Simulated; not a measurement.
# Mg₂H (doublet): BHLYP, CAM-B3LYP, wB97M-V, B2PLYP over a scan of the angle Mg2–Mg1–H3, cc-pVDZ, part 2 of 3

Gaussian basis; cc-pVDZ, all electrons in the functionals, frozen cores in the correlation of double hybrids and RPA.

**16. wB97M-V, 73.0°**

The input, in.yaml:

```yaml
crystal:
  periodic: [false, false, false]
  atoms:
    - {symbol: Mg, position_ang: [-1.228628, 0.000000, 0.867188]}
    - {symbol: Mg, position_ang: [1.221713, 0.000000, -0.945970]}
    - {symbol: H, position_ang: [0.166750, 0.000000, 1.899713]}
basis:
  gaussian: {orbitals: cc-pVDZ}
magnetization: {spin_polarized: true, initial_magnetization: 1}
hamiltonian: {xc: {name: wB97M-V}}
output: {forces: true, orbitals: {seedname: orbitals}}
```

The run is started by

```sh
$ dft run in.yaml --threads 1 --pin off --events-out ev --progress --plain --max-ram 2393MiB
```

What it wrote:

```text
Functional definition: wB97M-V
  name "wB97M-V"
  cite "Mardirossian & Head-Gordon, J. Chem. Phys. 144, 214110 (2016) doi:10.1063/1.4952647"
  cite "Becke, J. Chem. Phys. 107, 8554 (1997) doi:10.1063/1.475007"
  cite "Vydrov & Van Voorhis, J. Chem. Phys. 133, 244103 (2010) doi:10.1063/1.3521275"
  # Of w^i u^j: cxij and so on, Table III.
  parameter omega = 0.3/bohr
  parameter cx = 0.15
  parameter cx01 = 1.007
  parameter cx10 = 0.259
  parameter css00 = 0.443
  parameter css04 = -1.437
  parameter css10 = -4.535
  parameter css20 = -3.390
  parameter css43 = 4.278
  parameter cos00 = 1.000
  parameter cos10 = 1.358
  parameter cos20 = 2.924
  parameter cos21 = -8.812
  parameter cos60 = -1.390
  parameter cos61 = 9.142
  parameter b = 6.0
  parameter c = 0.01
  gx(w, u) = 1 - cx + cx01*u + cx10*w
  gss(w, u) = css00 + css04*u^4 + css10*w + css20*w^2 + css43*w^4*u^3
  gos(w, u) = cos00 + cos10*w + (cos20 + cos21*u)*w^2 + (cos60 + cos61*u)*w^6
  exchange = spin_sum(e_x_unif_sr(omega)*gx(b97_w, b97_u_x)) + cx*exact_x_sr(omega) + exact_x_lr(omega)
  correlation = spin_sum(e_c_pw_mod_same_spin*gss(b97_w, b97_u_same))
      + integral(e_c_pw_mod_opposite_spin*gos(b97_w_opposite, b97_u_opposite)) + vv10(b, c)
370 factors; integrals over basis functions are off by at most 1.3e-3 eV
150 factors; integrals over basis functions are off by at most 6.8e-5 eV
mean field evaluation 1: about -10901.8891 eV, gradient 6.0e0 eV
mean field evaluation 2: about -10902.3500 eV, gradient 1.7e0 eV
mean field evaluation 4: about -10902.3997 eV, gradient 5.6e-1 eV
mean field evaluation 8: about -10902.4955 eV, gradient 7.2e-2 eV
mean field evaluation 16: about -10902.4958 eV, gradient 8.9e-4 eV
mean field -10902.49576559 eV, -400.6593294085 hartree, gradient 4.0e-5 eV, S^2 0.752665; 0 other end points of the search recorded, 0 dependent functions left out
the calculation of the forces begins
reference -10902.49580704 eV, -400.6593309315 hartree; 13, 12 occupied and 28, 29 virtual orbitals, 370 factors
Total energy: -10902.49580704 eV, -400.6593309315 hartree
Atom 0 at    -1.228628     0.000000     0.867188 Å, force    -0.238914     0.000000     0.033627 eV/Å
Atom 1 at     1.221713     0.000000    -0.945970 Å, force     0.179924     0.000000    -0.207031 eV/Å
Atom 2 at     0.166750     0.000000     1.899713 Å, force     0.058990     0.000000     0.173405 eV/Å
Dipole moment:    -0.059755     0.000000    -0.164069 e Å
```

Wall time 12 s (1 thread of Arm Neoverse V1, shared host).

From the report: ⟨S²⟩ of the determinant 0.753 (pure doublet: 0.75).

**17. wB97M-V, 91.8°**

The input, in.yaml:

```yaml
crystal:
  periodic: [false, false, false]
  atoms:
    - {symbol: Mg, position_ang: [-1.063645, 0.000000, 1.046951]}
    - {symbol: Mg, position_ang: [1.057658, 0.000000, -1.142064]}
    - {symbol: H, position_ang: [0.144358, 0.000000, 2.293513]}
basis:
  gaussian: {orbitals: cc-pVDZ}
magnetization: {spin_polarized: true, initial_magnetization: 1}
hamiltonian: {xc: {name: wB97M-V}}
output: {orbitals: {seedname: orbitals}}
```

Launched as before.

What it wrote (excerpt; [...] marks lines left out):

```text
Functional definition: wB97M-V
  name "wB97M-V"
  cite "Mardirossian & Head-Gordon, J. Chem. Phys. 144, 214110 (2016) doi:10.1063/1.4952647"
  cite "Becke, J. Chem. Phys. 107, 8554 (1997) doi:10.1063/1.475007"
  cite "Vydrov & Van Voorhis, J. Chem. Phys. 133, 244103 (2010) doi:10.1063/1.3521275"
  # Of w^i u^j: cxij and so on, Table III.
[...]
  gx(w, u) = 1 - cx + cx01*u + cx10*w
[...]
370 factors; integrals over basis functions are off by at most 1.3e-3 eV
150 factors; integrals over basis functions are off by at most 6.8e-5 eV
[...]
mean field -10902.54757790 eV, -400.6612334756 hartree, gradient 3.5e-5 eV, S^2 0.754858; 0 other end points of the search recorded, 0 dependent functions left out
reference -10902.54762069 eV, -400.6612350480 hartree; 13, 12 occupied and 28, 29 virtual orbitals, 370 factors
Total energy: -10902.54762069 eV, -400.6612350480 hartree
```

Run time: 12 s. Hardware: 1 thread of Arm Neoverse V1, shared host.

From the report: ⟨S²⟩ of the determinant 0.755 (pure doublet: 0.75).

**18. wB97M-V, 101.5°**

The input, in.yaml:

```yaml
crystal:
  periodic: [false, false, false]
  atoms:
    - {symbol: Mg, position_ang: [-0.967037, 0.000000, 1.128981]}
    - {symbol: Mg, position_ang: [0.961595, 0.000000, -1.231547]}
    - {symbol: H, position_ang: [0.131247, 0.000000, 2.473214]}
basis:
  gaussian: {orbitals: cc-pVDZ}
magnetization: {spin_polarized: true, initial_magnetization: 1}
hamiltonian: {xc: {name: wB97M-V}}
output: {orbitals: {seedname: orbitals}}
```

The command is unchanged.

What it wrote (excerpt; [...] marks lines left out):

```text
Functional definition: wB97M-V
  name "wB97M-V"
  cite "Mardirossian & Head-Gordon, J. Chem. Phys. 144, 214110 (2016) doi:10.1063/1.4952647"
  cite "Becke, J. Chem. Phys. 107, 8554 (1997) doi:10.1063/1.475007"
  cite "Vydrov & Van Voorhis, J. Chem. Phys. 133, 244103 (2010) doi:10.1063/1.3521275"
  # Of w^i u^j: cxij and so on, Table III.
[...]
  gx(w, u) = 1 - cx + cx01*u + cx10*w
[...]
370 factors; integrals over basis functions are off by at most 1.3e-3 eV
150 factors; integrals over basis functions are off by at most 6.7e-5 eV
[...]
mean field -10902.57182868 eV, -400.6621246755 hartree, gradient 3.6e-5 eV, S^2 0.756686; 0 other end points of the search recorded, 0 dependent functions left out
reference -10902.57187204 eV, -400.6621262690 hartree; 13, 12 occupied and 28, 29 virtual orbitals, 370 factors
Total energy: -10902.57187204 eV, -400.6621262690 hartree
```

It took 12 s on 1 thread of Arm Neoverse V1, shared host.

From the report: ⟨S²⟩ of the determinant 0.757 (pure doublet: 0.75).

**19. wB97M-V, 122.5°**

The input, in.yaml:

```yaml
crystal:
  periodic: [false, false, false]
  atoms:
    - {symbol: Mg, position_ang: [-0.735151, 0.000000, 1.278173]}
    - {symbol: Mg, position_ang: [0.731014, 0.000000, -1.394292]}
    - {symbol: H, position_ang: [0.099775, 0.000000, 2.800043]}
basis:
  gaussian: {orbitals: cc-pVDZ}
magnetization: {spin_polarized: true, initial_magnetization: 1}
hamiltonian: {xc: {name: wB97M-V}}
output: {forces: true, orbitals: {seedname: orbitals}}
```

Launched as before.

What it wrote:

```text
Functional definition: wB97M-V
  name "wB97M-V"
  cite "Mardirossian & Head-Gordon, J. Chem. Phys. 144, 214110 (2016) doi:10.1063/1.4952647"
  cite "Becke, J. Chem. Phys. 107, 8554 (1997) doi:10.1063/1.475007"
  cite "Vydrov & Van Voorhis, J. Chem. Phys. 133, 244103 (2010) doi:10.1063/1.3521275"
  # Of w^i u^j: cxij and so on, Table III.
  parameter omega = 0.3/bohr
  parameter cx = 0.15
  parameter cx01 = 1.007
  parameter cx10 = 0.259
  parameter css00 = 0.443
  parameter css04 = -1.437
  parameter css10 = -4.535
  parameter css20 = -3.390
  parameter css43 = 4.278
  parameter cos00 = 1.000
  parameter cos10 = 1.358
  parameter cos20 = 2.924
  parameter cos21 = -8.812
  parameter cos60 = -1.390
  parameter cos61 = 9.142
  parameter b = 6.0
  parameter c = 0.01
  gx(w, u) = 1 - cx + cx01*u + cx10*w
  gss(w, u) = css00 + css04*u^4 + css10*w + css20*w^2 + css43*w^4*u^3
  gos(w, u) = cos00 + cos10*w + (cos20 + cos21*u)*w^2 + (cos60 + cos61*u)*w^6
  exchange = spin_sum(e_x_unif_sr(omega)*gx(b97_w, b97_u_x)) + cx*exact_x_sr(omega) + exact_x_lr(omega)
  correlation = spin_sum(e_c_pw_mod_same_spin*gss(b97_w, b97_u_same))
      + integral(e_c_pw_mod_opposite_spin*gos(b97_w_opposite, b97_u_opposite)) + vv10(b, c)
370 factors; integrals over basis functions are off by at most 1.2e-3 eV
150 factors; integrals over basis functions are off by at most 6.6e-5 eV
mean field evaluation 1: about -10901.9290 eV, gradient 6.2e0 eV
mean field evaluation 2: about -10902.4674 eV, gradient 1.7e0 eV
mean field evaluation 4: about -10902.5181 eV, gradient 5.6e-1 eV
mean field evaluation 8: about -10902.6236 eV, gradient 1.1e-1 eV
mean field evaluation 16: about -10902.6247 eV, gradient 2.5e-3 eV
mean field -10902.62466972 eV, -400.6640665477 hartree, gradient 3.5e-5 eV, S^2 0.760363; 0 other end points of the search recorded, 0 dependent functions left out
the calculation of the forces begins
reference -10902.62471414 eV, -400.6640681800 hartree; 13, 12 occupied and 28, 29 virtual orbitals, 370 factors
Total energy: -10902.62471414 eV, -400.6640681800 hartree
Atom 0 at    -0.735151     0.000000     1.278173 Å, force     0.027707    -0.000000     0.035733 eV/Å
Atom 1 at     0.731014     0.000000    -1.394292 Å, force     0.016710    -0.000000    -0.130552 eV/Å
Atom 2 at     0.099775     0.000000     2.800043 Å, force    -0.044417    -0.000000     0.094819 eV/Å
Dipole moment:    -0.127809    -0.000000    -0.466717 e Å
```

Run time: 13 s. Hardware: 1 thread of Arm Neoverse V1, shared host.

From the report: ⟨S²⟩ of the determinant 0.760 (pure doublet: 0.75).

**20. wB97M-V, 138.3°**

The input, in.yaml:

```yaml
crystal:
  periodic: [false, false, false]
  atoms:
    - {symbol: Mg, position_ang: [-0.567588, 0.000000, 0.408812]}
    - {symbol: Mg, position_ang: [0.517346, 0.000000, -2.439807]}
    - {symbol: H, position_ang: [0.050242, 0.000000, 2.030995]}
basis:
  gaussian: {orbitals: cc-pVDZ}
magnetization: {spin_polarized: true, initial_magnetization: 1}
hamiltonian: {xc: {name: wB97M-V}}
output: {forces: true, orbitals: {seedname: orbitals}}
```

The command is unchanged.

What it wrote:

```text
Functional definition: wB97M-V
  name "wB97M-V"
  cite "Mardirossian & Head-Gordon, J. Chem. Phys. 144, 214110 (2016) doi:10.1063/1.4952647"
  cite "Becke, J. Chem. Phys. 107, 8554 (1997) doi:10.1063/1.475007"
  cite "Vydrov & Van Voorhis, J. Chem. Phys. 133, 244103 (2010) doi:10.1063/1.3521275"
  # Of w^i u^j: cxij and so on, Table III.
  parameter omega = 0.3/bohr
  parameter cx = 0.15
  parameter cx01 = 1.007
  parameter cx10 = 0.259
  parameter css00 = 0.443
  parameter css04 = -1.437
  parameter css10 = -4.535
  parameter css20 = -3.390
  parameter css43 = 4.278
  parameter cos00 = 1.000
  parameter cos10 = 1.358
  parameter cos20 = 2.924
  parameter cos21 = -8.812
  parameter cos60 = -1.390
  parameter cos61 = 9.142
  parameter b = 6.0
  parameter c = 0.01
  gx(w, u) = 1 - cx + cx01*u + cx10*w
  gss(w, u) = css00 + css04*u^4 + css10*w + css20*w^2 + css43*w^4*u^3
  gos(w, u) = cos00 + cos10*w + (cos20 + cos21*u)*w^2 + (cos60 + cos61*u)*w^6
  exchange = spin_sum(e_x_unif_sr(omega)*gx(b97_w, b97_u_x)) + cx*exact_x_sr(omega) + exact_x_lr(omega)
  correlation = spin_sum(e_c_pw_mod_same_spin*gss(b97_w, b97_u_same))
      + integral(e_c_pw_mod_opposite_spin*gos(b97_w_opposite, b97_u_opposite)) + vv10(b, c)
370 factors; integrals over basis functions are off by at most 1.0e-3 eV
150 factors; integrals over basis functions are off by at most 6.8e-5 eV
mean field evaluation 1: about -10901.9429 eV, gradient 6.2e0 eV
mean field evaluation 2: about -10902.4977 eV, gradient 1.7e0 eV
mean field evaluation 4: about -10902.5513 eV, gradient 5.8e-1 eV
mean field evaluation 8: about -10902.6630 eV, gradient 1.4e-1 eV
mean field evaluation 16: about -10902.6649 eV, gradient 3.1e-3 eV
mean field evaluation 32: about -10901.8371 eV, gradient 2.6e0 eV
mean field -10902.66494841 eV, -400.6655467622 hartree, gradient 3.6e-5 eV, S^2 0.760750; 4 other end points of the search recorded, 0 dependent functions left out
the calculation of the forces begins
reference -10902.66499338 eV, -400.6655484148 hartree; 13, 12 occupied and 28, 29 virtual orbitals, 370 factors
Total energy: -10902.66499338 eV, -400.6655484148 hartree
Atom 0 at    -0.567588     0.000000     0.408812 Å, force     0.079368    -0.000000     0.017099 eV/Å
Atom 1 at     0.517346     0.000000    -2.439807 Å, force    -0.017519     0.000000    -0.085310 eV/Å
Atom 2 at     0.050242     0.000000     2.030995 Å, force    -0.061849     0.000000     0.068211 eV/Å
Dipole moment:    -0.143338     0.000000    -0.441671 e Å
```

Wall time 14 s (1 thread of Arm Neoverse V1, shared host).

From the report: ⟨S²⟩ of the determinant 0.761 (pure doublet: 0.75).

**21. wB97M-V, 159.5°**

The input, in.yaml:

```yaml
crystal:
  periodic: [false, false, false]
  atoms:
    - {symbol: Mg, position_ang: [-0.283766, 0.000000, 0.430477]}
    - {symbol: Mg, position_ang: [0.258647, 0.000000, -2.569106]}
    - {symbol: H, position_ang: [0.025118, 0.000000, 2.138628]}
basis:
  gaussian: {orbitals: cc-pVDZ}
magnetization: {spin_polarized: true, initial_magnetization: 1}
hamiltonian: {xc: {name: wB97M-V}}
output: {forces: true, orbitals: {seedname: orbitals}}
```

Same command.

What it wrote:

```text
Functional definition: wB97M-V
  name "wB97M-V"
  cite "Mardirossian & Head-Gordon, J. Chem. Phys. 144, 214110 (2016) doi:10.1063/1.4952647"
  cite "Becke, J. Chem. Phys. 107, 8554 (1997) doi:10.1063/1.475007"
  cite "Vydrov & Van Voorhis, J. Chem. Phys. 133, 244103 (2010) doi:10.1063/1.3521275"
  # Of w^i u^j: cxij and so on, Table III.
  parameter omega = 0.3/bohr
  parameter cx = 0.15
  parameter cx01 = 1.007
  parameter cx10 = 0.259
  parameter css00 = 0.443
  parameter css04 = -1.437
  parameter css10 = -4.535
  parameter css20 = -3.390
  parameter css43 = 4.278
  parameter cos00 = 1.000
  parameter cos10 = 1.358
  parameter cos20 = 2.924
  parameter cos21 = -8.812
  parameter cos60 = -1.390
  parameter cos61 = 9.142
  parameter b = 6.0
  parameter c = 0.01
  gx(w, u) = 1 - cx + cx01*u + cx10*w
  gss(w, u) = css00 + css04*u^4 + css10*w + css20*w^2 + css43*w^4*u^3
  gos(w, u) = cos00 + cos10*w + (cos20 + cos21*u)*w^2 + (cos60 + cos61*u)*w^6
  exchange = spin_sum(e_x_unif_sr(omega)*gx(b97_w, b97_u_x)) + cx*exact_x_sr(omega) + exact_x_lr(omega)
  correlation = spin_sum(e_c_pw_mod_same_spin*gss(b97_w, b97_u_same))
      + integral(e_c_pw_mod_opposite_spin*gos(b97_w_opposite, b97_u_opposite)) + vv10(b, c)
370 factors; integrals over basis functions are off by at most 1.1e-3 eV
150 factors; integrals over basis functions are off by at most 6.7e-5 eV
mean field evaluation 1: about -10901.9602 eV, gradient 6.2e0 eV
mean field evaluation 2: about -10902.5302 eV, gradient 1.8e0 eV
mean field evaluation 4: about -10902.5881 eV, gradient 6.2e-1 eV
mean field evaluation 8: about -10902.7080 eV, gradient 1.6e-1 eV
mean field evaluation 16: about -10902.7106 eV, gradient 2.6e-3 eV
mean field -10902.71063713 eV, -400.6672257917 hartree, gradient 2.6e-5 eV, S^2 0.758633; 1 other end points of the search recorded, 0 dependent functions left out
the calculation of the forces begins
reference -10902.71068224 eV, -400.6672274496 hartree; 13, 12 occupied and 28, 29 virtual orbitals, 370 factors
Total energy: -10902.71068224 eV, -400.6672274496 hartree
Atom 0 at    -0.283766     0.000000     0.430477 Å, force     0.074670    -0.000000     0.003935 eV/Å
Atom 1 at     0.258647     0.000000    -2.569106 Å, force    -0.025034     0.000000    -0.036297 eV/Å
Atom 2 at     0.025118     0.000000     2.138628 Å, force    -0.049636     0.000000     0.032362 eV/Å
Dipole moment:    -0.093013    -0.000000    -0.402799 e Å
```

Run time: 14 s. Hardware: 1 thread of Arm Neoverse V1, shared host.

From the report: ⟨S²⟩ of the determinant 0.759 (pure doublet: 0.75).

**22. wB97M-V, 180.0°**

The input, in.yaml:

```yaml
crystal:
  periodic: [false, false, false]
  atoms:
    - {symbol: Mg, position_ang: [0.000000, 0.000000, 0.437459]}
    - {symbol: Mg, position_ang: [0.000000, 0.000000, -2.610772]}
    - {symbol: H, position_ang: [0.000000, 0.000000, 2.173313]}
basis:
  gaussian: {orbitals: cc-pVDZ}
magnetization: {spin_polarized: true, initial_magnetization: 1}
hamiltonian: {xc: {name: wB97M-V}}
output: {forces: true, orbitals: {seedname: orbitals}}
```

Same command.

What it wrote:

```text
Functional definition: wB97M-V
  name "wB97M-V"
  cite "Mardirossian & Head-Gordon, J. Chem. Phys. 144, 214110 (2016) doi:10.1063/1.4952647"
  cite "Becke, J. Chem. Phys. 107, 8554 (1997) doi:10.1063/1.475007"
  cite "Vydrov & Van Voorhis, J. Chem. Phys. 133, 244103 (2010) doi:10.1063/1.3521275"
  # Of w^i u^j: cxij and so on, Table III.
  parameter omega = 0.3/bohr
  parameter cx = 0.15
  parameter cx01 = 1.007
  parameter cx10 = 0.259
  parameter css00 = 0.443
  parameter css04 = -1.437
  parameter css10 = -4.535
  parameter css20 = -3.390
  parameter css43 = 4.278
  parameter cos00 = 1.000
  parameter cos10 = 1.358
  parameter cos20 = 2.924
  parameter cos21 = -8.812
  parameter cos60 = -1.390
  parameter cos61 = 9.142
  parameter b = 6.0
  parameter c = 0.01
  gx(w, u) = 1 - cx + cx01*u + cx10*w
  gss(w, u) = css00 + css04*u^4 + css10*w + css20*w^2 + css43*w^4*u^3
  gos(w, u) = cos00 + cos10*w + (cos20 + cos21*u)*w^2 + (cos60 + cos61*u)*w^6
  exchange = spin_sum(e_x_unif_sr(omega)*gx(b97_w, b97_u_x)) + cx*exact_x_sr(omega) + exact_x_lr(omega)
  correlation = spin_sum(e_c_pw_mod_same_spin*gss(b97_w, b97_u_same))
      + integral(e_c_pw_mod_opposite_spin*gos(b97_w_opposite, b97_u_opposite)) + vv10(b, c)
370 factors; integrals over basis functions are off by at most 1.1e-3 eV
150 factors; integrals over basis functions are off by at most 6.6e-5 eV
mean field evaluation 1: about -10901.9680 eV, gradient 6.3e0 eV
mean field evaluation 2: about -10902.5430 eV, gradient 1.8e0 eV
mean field evaluation 4: about -10902.6026 eV, gradient 6.4e-1 eV
mean field evaluation 8: about -10902.7259 eV, gradient 1.6e-1 eV
mean field evaluation 16: about -10902.7285 eV, gradient 4.5e-4 eV
mean field -10902.72854055 eV, -400.6678837304 hartree, gradient 3.7e-5 eV, S^2 0.757443; 1 other end points of the search recorded, 0 dependent functions left out
the calculation of the forces begins
reference -10902.72858552 eV, -400.6678853829 hartree; 13, 12 occupied and 28, 29 virtual orbitals, 370 factors
Total energy: -10902.72858552 eV, -400.6678853829 hartree
Atom 0 at     0.000000     0.000000     0.437459 Å, force     0.000000     0.000000     0.000429 eV/Å
Atom 1 at     0.000000     0.000000    -2.610772 Å, force     0.000000     0.000000    -0.017642 eV/Å
Atom 2 at     0.000000     0.000000     2.173313 Å, force    -0.000000     0.000000     0.017213 eV/Å
Dipole moment:    -0.000000    -0.000000    -0.389755 e Å
```

Run time: 12 s. Hardware: 1 thread of Arm Neoverse V1, shared host.

From the report: ⟨S²⟩ of the determinant 0.757 (pure doublet: 0.75).

**23. B2PLYP, 73.0°**

The input, in.yaml:

```yaml
crystal:
  periodic: [false, false, false]
  atoms:
    - {symbol: Mg, position_ang: [-1.228628, 0.000000, 0.867188]}
    - {symbol: Mg, position_ang: [1.221713, 0.000000, -0.945970]}
    - {symbol: H, position_ang: [0.166750, 0.000000, 1.899713]}
basis:
  gaussian: {orbitals: cc-pVDZ}
magnetization: {spin_polarized: true, initial_magnetization: 1}
hamiltonian: {xc: {name: B2PLYP}}
correlation: {electrons: outside_noble_gas}
```

Launched as before.

What it wrote (excerpt; [...] marks lines left out):

```text
Functional definition: B2PLYP
  name "B2PLYP"
  cite "Grimme, J. Chem. Phys. 124, 034108 (2006) doi:10.1063/1.2148954"
  cite "Becke, Phys. Rev. A 38, 3098 (1988) doi:10.1103/PhysRevA.38.3098"
  cite "Lee, Yang & Parr, Phys. Rev. B 37, 785 (1988) doi:10.1103/PhysRevB.37.785"
[...]
370 factors; integrals over basis functions are off by at most 1.3e-3 eV
[...]
mean field -10896.46004480 eV, -400.4375207604 hartree, gradient 7.0e-6 eV, S^2 0.762586; 4 other end points of the search recorded, 0 dependent functions left out
10 core orbitals not correlated: weight in the atoms' cores, before any rotation towards them, 1.000 or more for the frozen orbitals, at most 0.000 for the correlated occupied ones
reference -10896.46017026 eV, -400.4375253710 hartree; 3, 2 occupied and 28, 29 virtual orbitals, 370 factors
second order -1.90465866 eV of doubles, -0.00000000 eV of singles
Total energy: -10896.97442809 eV, -400.4564239979 hartree
```

Wall time 2.8 s (1 thread of Arm Neoverse V1, shared host).

From the report: ⟨S²⟩ of the determinant 0.763 (pure doublet: 0.75).

**24. B2PLYP, 91.8°**

The input, in.yaml:

```yaml
crystal:
  periodic: [false, false, false]
  atoms:
    - {symbol: Mg, position_ang: [-1.063645, 0.000000, 1.046951]}
    - {symbol: Mg, position_ang: [1.057658, 0.000000, -1.142064]}
    - {symbol: H, position_ang: [0.144358, 0.000000, 2.293513]}
basis:
  gaussian: {orbitals: cc-pVDZ}
magnetization: {spin_polarized: true, initial_magnetization: 1}
hamiltonian: {xc: {name: B2PLYP}}
correlation: {electrons: outside_noble_gas}
```

The command is unchanged.

What it wrote (excerpt; [...] marks lines left out):

```text
Functional definition: B2PLYP
  name "B2PLYP"
  cite "Grimme, J. Chem. Phys. 124, 034108 (2006) doi:10.1063/1.2148954"
  cite "Becke, Phys. Rev. A 38, 3098 (1988) doi:10.1103/PhysRevA.38.3098"
  cite "Lee, Yang & Parr, Phys. Rev. B 37, 785 (1988) doi:10.1103/PhysRevB.37.785"
[...]
370 factors; integrals over basis functions are off by at most 1.3e-3 eV
[...]
mean field -10896.53618182 eV, -400.4403187443 hartree, gradient 3.4e-6 eV, S^2 0.776039; 4 other end points of the search recorded, 0 dependent functions left out
10 core orbitals not correlated: weight in the atoms' cores, before any rotation towards them, 1.000 or more for the frozen orbitals, at most 0.000 for the correlated occupied ones
reference -10896.53631037 eV, -400.4403234686 hartree; 3, 2 occupied and 28, 29 virtual orbitals, 370 factors
second order -1.87871885 eV of doubles, -0.00000000 eV of singles
Total energy: -10897.04356446 eV, -400.4589647126 hartree
```

Run time: 2.6 s. Hardware: 1 thread of Arm Neoverse V1, shared host.

From the report: ⟨S²⟩ of the determinant 0.776 (pure doublet: 0.75).

[end of part 2 of 3]
